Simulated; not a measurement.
# AlNH (doublet): HSE06, B2PLYP over a scan of the distance N2–H3, 6-31G

Aim: run AlNH (doublet) with these functionals over a scan of the distance N2–H3, and hold them against the top wave-function level at the same points.

Computed with an electronic-structure code, Gaussian basis. Level: 6-31G, all electrons in the functionals, frozen cores in the correlation of double hybrids and RPA.

The runs, in order: HSE06, B2PLYP, at 0.828 Å; 0.936 Å; 1.016 Å; 1.110 Å; 1.243 Å; 1.371 Å; 1.635 Å; 1.866 Å; 2.195 Å; 2.755 Å; 3.394 Å.

18 further runs of the same task are left out: 1 for a mislabelled method, 1 for a known fault of the program, 15 that didn't finish, 1 set aside as unsound or not needed.

## Step 1: The geometry

The geometry derives from a PBE0/def2-TZVP stationary point (not a proven minimum). One bond is set to the value named and the two fragments are kept rigid.

3 atoms, charge 0, spin multiplicity 2.

Atoms are counted from 1 here; the program's logs count them from 0.

Bond lengths: Al1–N2 1.737 Å, N2–H3 1.016 Å. Angles: Al1–N2–H3 130.8°.

No dispersion term is added. HSE06 is the plane-wave form.

The geometry shown and the zero of energy belong to the point 1.016 Å. The yardstick, FCI, and other wave-function levels (R restricted, U unrestricted, valence and pair active spaces) come from earlier runs.

## Step 2: HSE06, 0.828 Å

File in.yaml:

```yaml
crystal:
  periodic: [false, false, false]
  atoms:
    - {symbol: Al, position_ang: [0.000000, 0.035852, 0.633310]}
    - {symbol: N, position_ang: [0.000000, -0.103485, -1.098520]}
    - {symbol: H, position_ang: [0.000000, 0.478347, -1.687634]}
basis:
  gaussian: {orbitals: 6-31G}
magnetization: {spin_polarized: true, initial_magnetization: 1}
hamiltonian: {xc: {name: HSE06}}
```

Run with:

```console
> dft run in.yaml --threads 1 --pin off --events-out ev --progress --plain --max-ram 2393MiB
```

The program printed:

```text
Functional definition: HSE06
  name "HSE06"
  cite "Heyd, Scuseria & Ernzerhof, J. Chem. Phys. 118, 8207 (2003) doi:10.1063/1.1564060"
  cite "Krukau, Vydrov, Izmaylov & Scuseria, J. Chem. Phys. 125, 224106 (2006) doi:10.1063/1.2404663"
  cite "Heyd & Scuseria, J. Chem. Phys. 120, 7274 (2004) doi:10.1063/1.1668634"
  cite "Ernzerhof & Perdew, J. Chem. Phys. 109, 3313 (1998) doi:10.1063/1.476928"
  cite "Perdew, Burke & Ernzerhof, Phys. Rev. Lett. 77, 3865 (1996) doi:10.1103/PhysRevLett.77.3865"
  parent pbe
  parameter a = 0.25
  parameter omega = 0.11/bohr
  # The whole range is PBE's own exchange, as in plane waves. The composition of these papers is wPBEh.
  exchange = pbe_x - a*pbe_x_sr(omega) + a*exact_x_sr(omega)
  correlation = pbe_c
302 factors; integrals over basis functions are off by at most 2.7e-4 eV
46 factors; integrals over basis functions are off by at most 7.6e-7 eV
mean field evaluation 1: about -8077.8853 eV, gradient 5.3e1 eV
mean field evaluation 2: about -7965.5416 eV, gradient 1.0e2 eV
mean field evaluation 4: about -8091.4768 eV, gradient 1.6e1 eV
mean field evaluation 8: about -8093.4036 eV, gradient 5.8e-1 eV
mean field evaluation 16: about -8093.4641 eV, gradient 4.5e-4 eV
mean field evaluation 32: about -8093.4067 eV, gradient 2.9e0 eV
mean field -8093.46405655 eV, -297.4293181312 hartree, gradient 1.3e-5 eV, S^2 0.799423; 3 other end points of the search recorded, 0 dependent functions left out
reference -8093.46408677 eV, -297.4293192417 hartree; 11, 10 occupied and 13, 14 virtual orbitals, 302 factors
Total energy: -8093.46408677 eV, -297.4293192417 hartree
```

It took 1.6 s on 1 thread of Arm Neoverse V1, shared host.

From the report: ⟨S²⟩ of the determinant 0.799 (pure doublet: 0.75).

## Step 3: HSE06, 0.936 Å

File in.yaml:

```yaml
crystal:
  periodic: [false, false, false]
  atoms:
    - {symbol: Al, position_ang: [0.000000, 0.034030, 0.635154]}
    - {symbol: N, position_ang: [0.000000, -0.105307, -1.096676]}
    - {symbol: H, position_ang: [0.000000, 0.552417, -1.762631]}
basis:
  gaussian: {orbitals: 6-31G}
magnetization: {spin_polarized: true, initial_magnetization: 1}
hamiltonian: {xc: {name: HSE06}}
```

Launched as before.

The program printed, cut to the lines that bear on the results:

```text
Functional definition: HSE06
  name "HSE06"
  cite "Heyd, Scuseria & Ernzerhof, J. Chem. Phys. 118, 8207 (2003) doi:10.1063/1.1564060"
  cite "Krukau, Vydrov, Izmaylov & Scuseria, J. Chem. Phys. 125, 224106 (2006) doi:10.1063/1.2404663"
  cite "Heyd & Scuseria, J. Chem. Phys. 120, 7274 (2004) doi:10.1063/1.1668634"
  cite "Ernzerhof & Perdew, J. Chem. Phys. 109, 3313 (1998) doi:10.1063/1.476928"
  cite "Perdew, Burke & Ernzerhof, Phys. Rev. Lett. 77, 3865 (1996) doi:10.1103/PhysRevLett.77.3865"
  parent pbe
[...]
  # The whole range is PBE's own exchange, as in plane waves. The composition of these papers is wPBEh.
[...]
302 factors; integrals over basis functions are off by at most 2.9e-4 eV
46 factors; integrals over basis functions are off by at most 7.8e-7 eV
[...]
mean field -8094.56635092 eV, -297.4698267021 hartree, gradient 1.0e-5 eV, S^2 0.798210; 3 other end points of the search recorded, 0 dependent functions left out
reference -8094.56638098 eV, -297.4698278067 hartree; 11, 10 occupied and 13, 14 virtual orbitals, 302 factors
Total energy: -8094.56638098 eV, -297.4698278067 hartree
```

Wall time 1.6 s (1 thread of Arm Neoverse V1, shared host).

From the report: ⟨S²⟩ of the determinant 0.798 (pure doublet: 0.75).

## Step 4: HSE06, 1.016 Å

File in.yaml:

```yaml
crystal:
  periodic: [false, false, false]
  atoms:
    - {symbol: Al, position_ang: [0.000000, 0.032676, 0.636525]}
    - {symbol: N, position_ang: [0.000000, -0.106661, -1.095305]}
    - {symbol: H, position_ang: [0.000000, 0.607486, -1.818390]}
basis:
  gaussian: {orbitals: 6-31G}
magnetization: {spin_polarized: true, initial_magnetization: 1}
hamiltonian: {xc: {name: HSE06}}
```

Launched as before.

The program printed, cut to the lines that bear on the results:

```text
Functional definition: HSE06
  name "HSE06"
  cite "Heyd, Scuseria & Ernzerhof, J. Chem. Phys. 118, 8207 (2003) doi:10.1063/1.1564060"
  cite "Krukau, Vydrov, Izmaylov & Scuseria, J. Chem. Phys. 125, 224106 (2006) doi:10.1063/1.2404663"
  cite "Heyd & Scuseria, J. Chem. Phys. 120, 7274 (2004) doi:10.1063/1.1668634"
  cite "Ernzerhof & Perdew, J. Chem. Phys. 109, 3313 (1998) doi:10.1063/1.476928"
  cite "Perdew, Burke & Ernzerhof, Phys. Rev. Lett. 77, 3865 (1996) doi:10.1103/PhysRevLett.77.3865"
  parent pbe
[...]
  # The whole range is PBE's own exchange, as in plane waves. The composition of these papers is wPBEh.
[...]
302 factors; integrals over basis functions are off by at most 2.7e-4 eV
46 factors; integrals over basis functions are off by at most 7.9e-7 eV
[...]
mean field -8094.76626743 eV, -297.4771734984 hartree, gradient 3.5e-6 eV, S^2 0.797339; 3 other end points of the search recorded, 0 dependent functions left out
reference -8094.76629734 eV, -297.4771745978 hartree; 11, 10 occupied and 13, 14 virtual orbitals, 302 factors
Total energy: -8094.76629734 eV, -297.4771745978 hartree
```

It took 1.2 s on 1 thread of Arm Neoverse V1, shared host.

From the report: ⟨S²⟩ of the determinant 0.797 (pure doublet: 0.75).

## Step 5: HSE06, 1.110 Å

File in.yaml:

```yaml
crystal:
  periodic: [false, false, false]
  atoms:
    - {symbol: Al, position_ang: [0.000000, 0.031096, 0.638125]}
    - {symbol: N, position_ang: [0.000000, -0.108241, -1.093705]}
    - {symbol: H, position_ang: [0.000000, 0.671751, -1.883459]}
basis:
  gaussian: {orbitals: 6-31G}
magnetization: {spin_polarized: true, initial_magnetization: 1}
hamiltonian: {xc: {name: HSE06}}
```

The command is unchanged.

The program printed, cut to the lines that bear on the results:

```text
Functional definition: HSE06
  name "HSE06"
  cite "Heyd, Scuseria & Ernzerhof, J. Chem. Phys. 118, 8207 (2003) doi:10.1063/1.1564060"
  cite "Krukau, Vydrov, Izmaylov & Scuseria, J. Chem. Phys. 125, 224106 (2006) doi:10.1063/1.2404663"
  cite "Heyd & Scuseria, J. Chem. Phys. 120, 7274 (2004) doi:10.1063/1.1668634"
  cite "Ernzerhof & Perdew, J. Chem. Phys. 109, 3313 (1998) doi:10.1063/1.476928"
  cite "Perdew, Burke & Ernzerhof, Phys. Rev. Lett. 77, 3865 (1996) doi:10.1103/PhysRevLett.77.3865"
  parent pbe
[...]
  # The whole range is PBE's own exchange, as in plane waves. The composition of these papers is wPBEh.
[...]
302 factors; integrals over basis functions are off by at most 2.4e-4 eV
46 factors; integrals over basis functions are off by at most 8.1e-7 eV
[...]
mean field -8094.63308805 eV, -297.4722792463 hartree, gradient 9.8e-6 eV, S^2 0.796318; 3 other end points of the search recorded, 0 dependent functions left out
reference -8094.63311782 eV, -297.4722803405 hartree; 11, 10 occupied and 13, 14 virtual orbitals, 302 factors
Total energy: -8094.63311782 eV, -297.4722803405 hartree
```

Wall time 1.2 s (1 thread of Arm Neoverse V1, shared host).

From the report: ⟨S²⟩ of the determinant 0.796 (pure doublet: 0.75).

From 1.016 Å: +3.1 kcal/mol.

## Step 6: HSE06, 1.243 Å

File in.yaml:

```yaml
crystal:
  periodic: [false, false, false]
  atoms:
    - {symbol: Al, position_ang: [0.000000, 0.028853, 0.640397]}
    - {symbol: N, position_ang: [0.000000, -0.110484, -1.091433]}
    - {symbol: H, position_ang: [0.000000, 0.762967, -1.975816]}
basis:
  gaussian: {orbitals: 6-31G}
magnetization: {spin_polarized: true, initial_magnetization: 1}
hamiltonian: {xc: {name: HSE06}}
```

The command is unchanged.

The program printed, cut to the lines that bear on the results:

```text
Functional definition: HSE06
  name "HSE06"
  cite "Heyd, Scuseria & Ernzerhof, J. Chem. Phys. 118, 8207 (2003) doi:10.1063/1.1564060"
  cite "Krukau, Vydrov, Izmaylov & Scuseria, J. Chem. Phys. 125, 224106 (2006) doi:10.1063/1.2404663"
  cite "Heyd & Scuseria, J. Chem. Phys. 120, 7274 (2004) doi:10.1063/1.1668634"
  cite "Ernzerhof & Perdew, J. Chem. Phys. 109, 3313 (1998) doi:10.1063/1.476928"
  cite "Perdew, Burke & Ernzerhof, Phys. Rev. Lett. 77, 3865 (1996) doi:10.1103/PhysRevLett.77.3865"
  parent pbe
[...]
  # The whole range is PBE's own exchange, as in plane waves. The composition of these papers is wPBEh.
[...]
302 factors; integrals over basis functions are off by at most 2.2e-4 eV
46 factors; integrals over basis functions are off by at most 8.2e-7 eV
[...]
mean field -8094.10080756 eV, -297.4527182994 hartree, gradient 1.0e-5 eV, S^2 0.794874; 3 other end points of the search recorded, 0 dependent functions left out
reference -8094.10083730 eV, -297.4527193922 hartree; 11, 10 occupied and 13, 14 virtual orbitals, 302 factors
Total energy: -8094.10083730 eV, -297.4527193922 hartree
```

It took 1.2 s on 1 thread of Arm Neoverse V1, shared host.

From the report: ⟨S²⟩ of the determinant 0.795 (pure doublet: 0.75).

From 1.016 Å: +15.3 kcal/mol.

## Step 7: HSE06, 1.371 Å

File in.yaml:

```yaml
crystal:
  periodic: [false, false, false]
  atoms:
    - {symbol: Al, position_ang: [0.000000, 0.026694, 0.642582]}
    - {symbol: N, position_ang: [0.000000, -0.112643, -1.089248]}
    - {symbol: H, position_ang: [0.000000, 0.850753, -2.064701]}
basis:
  gaussian: {orbitals: 6-31G}
magnetization: {spin_polarized: true, initial_magnetization: 1}
hamiltonian: {xc: {name: HSE06}}
```

Same command.

The program printed, cut to the lines that bear on the results:

```text
Functional definition: HSE06
  name "HSE06"
  cite "Heyd, Scuseria & Ernzerhof, J. Chem. Phys. 118, 8207 (2003) doi:10.1063/1.1564060"
  cite "Krukau, Vydrov, Izmaylov & Scuseria, J. Chem. Phys. 125, 224106 (2006) doi:10.1063/1.2404663"
  cite "Heyd & Scuseria, J. Chem. Phys. 120, 7274 (2004) doi:10.1063/1.1668634"
  cite "Ernzerhof & Perdew, J. Chem. Phys. 109, 3313 (1998) doi:10.1063/1.476928"
  cite "Perdew, Burke & Ernzerhof, Phys. Rev. Lett. 77, 3865 (1996) doi:10.1103/PhysRevLett.77.3865"
  parent pbe
[...]
  # The whole range is PBE's own exchange, as in plane waves. The composition of these papers is wPBEh.
[...]
302 factors; integrals over basis functions are off by at most 2.1e-4 eV
46 factors; integrals over basis functions are off by at most 8.2e-7 eV
[...]
mean field -8093.43938678 eV, -297.4284115338 hartree, gradient 9.4e-6 eV, S^2 0.793741; 1 other end points of the search recorded, 0 dependent functions left out
reference -8093.43941673 eV, -297.4284126345 hartree; 11, 10 occupied and 13, 14 virtual orbitals, 302 factors
Total energy: -8093.43941673 eV, -297.4284126345 hartree
```

Run time: 1.1 s. Hardware: 1 thread of Arm Neoverse V1, shared host.

From the report: ⟨S²⟩ of the determinant 0.794 (pure doublet: 0.75).

From 1.016 Å: +30.6 kcal/mol.

## Step 8: HSE06, 1.635 Å

File in.yaml:

```yaml
crystal:
  periodic: [false, false, false]
  atoms:
    - {symbol: Al, position_ang: [0.000000, 0.022242, 0.647090]}
    - {symbol: N, position_ang: [0.000000, -0.117095, -1.084740]}
    - {symbol: H, position_ang: [0.000000, 1.031812, -2.248026]}
basis:
  gaussian: {orbitals: 6-31G}
magnetization: {spin_polarized: true, initial_magnetization: 1}
hamiltonian: {xc: {name: HSE06}}
```

Launched as before.

The program printed, cut to the lines that bear on the results:

```text
Functional definition: HSE06
  name "HSE06"
  cite "Heyd, Scuseria & Ernzerhof, J. Chem. Phys. 118, 8207 (2003) doi:10.1063/1.1564060"
  cite "Krukau, Vydrov, Izmaylov & Scuseria, J. Chem. Phys. 125, 224106 (2006) doi:10.1063/1.2404663"
  cite "Heyd & Scuseria, J. Chem. Phys. 120, 7274 (2004) doi:10.1063/1.1668634"
  cite "Ernzerhof & Perdew, J. Chem. Phys. 109, 3313 (1998) doi:10.1063/1.476928"
  cite "Perdew, Burke & Ernzerhof, Phys. Rev. Lett. 77, 3865 (1996) doi:10.1103/PhysRevLett.77.3865"
  parent pbe
[...]
  # The whole range is PBE's own exchange, as in plane waves. The composition of these papers is wPBEh.
[...]
302 factors; integrals over basis functions are off by at most 2.0e-4 eV
46 factors; integrals over basis functions are off by at most 8.2e-7 eV
[...]
mean field -8092.06633539 eV, -297.3779528260 hartree, gradient 7.8e-6 eV, S^2 0.804800; 3 other end points of the search recorded, 0 dependent functions left out
reference -8092.06636652 eV, -297.3779539699 hartree; 11, 10 occupied and 13, 14 virtual orbitals, 302 factors
Total energy: -8092.06636652 eV, -297.3779539699 hartree
```

Run time: 1.6 s. Hardware: 1 thread of Arm Neoverse V1, shared host.

From the report: ⟨S²⟩ of the determinant 0.805 (pure doublet: 0.75).

From 1.016 Å: +62.3 kcal/mol.

## Step 9: HSE06, 1.866 Å

File in.yaml:

```yaml
crystal:
  periodic: [false, false, false]
  atoms:
    - {symbol: Al, position_ang: [0.000000, 0.018346, 0.651035]}
    - {symbol: N, position_ang: [0.000000, -0.120991, -1.080795]}
    - {symbol: H, position_ang: [0.000000, 1.190239, -2.408436]}
basis:
  gaussian: {orbitals: 6-31G}
magnetization: {spin_polarized: true, initial_magnetization: 1}
hamiltonian: {xc: {name: HSE06}}
```

Launched as before.

The program printed, cut to the lines that bear on the results:

```text
Functional definition: HSE06
  name "HSE06"
  cite "Heyd, Scuseria & Ernzerhof, J. Chem. Phys. 118, 8207 (2003) doi:10.1063/1.1564060"
  cite "Krukau, Vydrov, Izmaylov & Scuseria, J. Chem. Phys. 125, 224106 (2006) doi:10.1063/1.2404663"
  cite "Heyd & Scuseria, J. Chem. Phys. 120, 7274 (2004) doi:10.1063/1.1668634"
  cite "Ernzerhof & Perdew, J. Chem. Phys. 109, 3313 (1998) doi:10.1063/1.476928"
  cite "Perdew, Burke & Ernzerhof, Phys. Rev. Lett. 77, 3865 (1996) doi:10.1103/PhysRevLett.77.3865"
  parent pbe
[...]
  # The whole range is PBE's own exchange, as in plane waves. The composition of these papers is wPBEh.
[...]
302 factors; integrals over basis functions are off by at most 2.0e-4 eV
46 factors; integrals over basis functions are off by at most 8.2e-7 eV
[...]
mean field -8091.13344803 eV, -297.3436698478 hartree, gradient 2.1e-6 eV, S^2 1.084283; 6 other end points of the search recorded, 0 dependent functions left out
reference -8091.13348027 eV, -297.3436710328 hartree; 11, 10 occupied and 13, 14 virtual orbitals, 302 factors
Total energy: -8091.13348027 eV, -297.3436710328 hartree
```

Wall time 3.5 s (1 thread of Arm Neoverse V1, shared host).

From the report: ⟨S²⟩ of the determinant 1.084 (pure doublet: 0.75).

From 1.016 Å: +83.8 kcal/mol.

## Step 10: HSE06, 2.195 Å

File in.yaml:

```yaml
crystal:
  periodic: [false, false, false]
  atoms:
    - {symbol: Al, position_ang: [0.000000, 0.012797, 0.656653]}
    - {symbol: N, position_ang: [0.000000, -0.126540, -1.075177]}
    - {symbol: H, position_ang: [0.000000, 1.415877, -2.636898]}
basis:
  gaussian: {orbitals: 6-31G}
magnetization: {spin_polarized: true, initial_magnetization: 1}
hamiltonian: {xc: {name: HSE06}}
```

Same command.

The program printed, cut to the lines that bear on the results:

```text
Functional definition: HSE06
  name "HSE06"
  cite "Heyd, Scuseria & Ernzerhof, J. Chem. Phys. 118, 8207 (2003) doi:10.1063/1.1564060"
  cite "Krukau, Vydrov, Izmaylov & Scuseria, J. Chem. Phys. 125, 224106 (2006) doi:10.1063/1.2404663"
  cite "Heyd & Scuseria, J. Chem. Phys. 120, 7274 (2004) doi:10.1063/1.1668634"
  cite "Ernzerhof & Perdew, J. Chem. Phys. 109, 3313 (1998) doi:10.1063/1.476928"
  cite "Perdew, Burke & Ernzerhof, Phys. Rev. Lett. 77, 3865 (1996) doi:10.1103/PhysRevLett.77.3865"
  parent pbe
[...]
  # The whole range is PBE's own exchange, as in plane waves. The composition of these papers is wPBEh.
[...]
303 factors; integrals over basis functions are off by at most 1.8e-4 eV
46 factors; integrals over basis functions are off by at most 8.8e-7 eV
[...]
mean field -8090.50452174 eV, -297.3205572329 hartree, gradient 2.6e-6 eV, S^2 1.510697; 6 other end points of the search recorded, 0 dependent functions left out
reference -8090.50455495 eV, -297.3205584536 hartree; 11, 10 occupied and 13, 14 virtual orbitals, 303 factors
Total energy: -8090.50455495 eV, -297.3205584536 hartree
```

It took 4 s on 1 thread of Arm Neoverse V1, shared host.

From the report: ⟨S²⟩ of the determinant 1.511 (pure doublet: 0.75). The determinant is far from a pure spin state, so its energy mixes those of several spin states (harmless only where they are near-degenerate, as at dissociation).

From 1.016 Å: +98.3 kcal/mol.

## Step 11: HSE06, 2.755 Å

File in.yaml:

```yaml
crystal:
  periodic: [false, false, false]
  atoms:
    - {symbol: Al, position_ang: [0.000000, 0.003353, 0.666216]}
    - {symbol: N, position_ang: [0.000000, -0.135984, -1.065614]}
    - {symbol: H, position_ang: [0.000000, 1.799942, -3.025770]}
basis:
  gaussian: {orbitals: 6-31G}
magnetization: {spin_polarized: true, initial_magnetization: 1}
hamiltonian: {xc: {name: HSE06}}
```

The command is unchanged.

The program printed, cut to the lines that bear on the results:

```text
Functional definition: HSE06
  name "HSE06"
  cite "Heyd, Scuseria & Ernzerhof, J. Chem. Phys. 118, 8207 (2003) doi:10.1063/1.1564060"
  cite "Krukau, Vydrov, Izmaylov & Scuseria, J. Chem. Phys. 125, 224106 (2006) doi:10.1063/1.2404663"
  cite "Heyd & Scuseria, J. Chem. Phys. 120, 7274 (2004) doi:10.1063/1.1668634"
  cite "Ernzerhof & Perdew, J. Chem. Phys. 109, 3313 (1998) doi:10.1063/1.476928"
  cite "Perdew, Burke & Ernzerhof, Phys. Rev. Lett. 77, 3865 (1996) doi:10.1103/PhysRevLett.77.3865"
  parent pbe
[...]
  # The whole range is PBE's own exchange, as in plane waves. The composition of these papers is wPBEh.
[...]
304 factors; integrals over basis functions are off by at most 2.1e-4 eV
46 factors; integrals over basis functions are off by at most 1.2e-6 eV
[...]
mean field -8090.20830056 eV, -297.3096713056 hartree, gradient 5.1e-6 eV, S^2 1.726528; 7 other end points of the search recorded, 0 dependent functions left out
reference -8090.20833551 eV, -297.3096725900 hartree; 11, 10 occupied and 13, 14 virtual orbitals, 304 factors
Total energy: -8090.20833551 eV, -297.3096725900 hartree
```

Run time: 5.5 s. Hardware: 1 thread of Arm Neoverse V1, shared host.

From the report: ⟨S²⟩ of the determinant 1.727 (pure doublet: 0.75). The determinant is far from a pure spin state, so its energy mixes those of several spin states (harmless only where they are near-degenerate, as at dissociation).

From 1.016 Å: +105.1 kcal/mol.

## Step 12: HSE06, 3.394 Å

File in.yaml:

```yaml
crystal:
  periodic: [false, false, false]
  atoms:
    - {symbol: Al, position_ang: [0.000000, -0.007424, 0.677128]}
    - {symbol: N, position_ang: [0.000000, -0.146761, -1.054702]}
    - {symbol: H, position_ang: [0.000000, 2.238188, -3.469501]}
basis:
  gaussian: {orbitals: 6-31G}
magnetization: {spin_polarized: true, initial_magnetization: 1}
hamiltonian: {xc: {name: HSE06}}
```

Same command.

The program printed, cut to the lines that bear on the results:

```text
Functional definition: HSE06
  name "HSE06"
  cite "Heyd, Scuseria & Ernzerhof, J. Chem. Phys. 118, 8207 (2003) doi:10.1063/1.1564060"
  cite "Krukau, Vydrov, Izmaylov & Scuseria, J. Chem. Phys. 125, 224106 (2006) doi:10.1063/1.2404663"
  cite "Heyd & Scuseria, J. Chem. Phys. 120, 7274 (2004) doi:10.1063/1.1668634"
  cite "Ernzerhof & Perdew, J. Chem. Phys. 109, 3313 (1998) doi:10.1063/1.476928"
  cite "Perdew, Burke & Ernzerhof, Phys. Rev. Lett. 77, 3865 (1996) doi:10.1103/PhysRevLett.77.3865"
  parent pbe
[...]
  # The whole range is PBE's own exchange, as in plane waves. The composition of these papers is wPBEh.
[...]
304 factors; integrals over basis functions are off by at most 1.6e-4 eV
47 factors; integrals over basis functions are off by at most 2.2e-6 eV
[...]
mean field -8090.14706447 eV, -297.3074209205 hartree, gradient 9.7e-6 eV, S^2 1.768053; 7 other end points of the search recorded, 0 dependent functions left out
reference -8090.14710158 eV, -297.3074222844 hartree; 11, 10 occupied and 13, 14 virtual orbitals, 304 factors
Total energy: -8090.14710158 eV, -297.3074222844 hartree
```

Run time: 4.7 s. Hardware: 1 thread of Arm Neoverse V1, shared host.

From the report: ⟨S²⟩ of the determinant 1.768 (pure doublet: 0.75). The determinant is far from a pure spin state, so its energy mixes those of several spin states (harmless only where they are near-degenerate, as at dissociation).

From 1.016 Å: +106.5 kcal/mol.

[end of part 1 of 2]
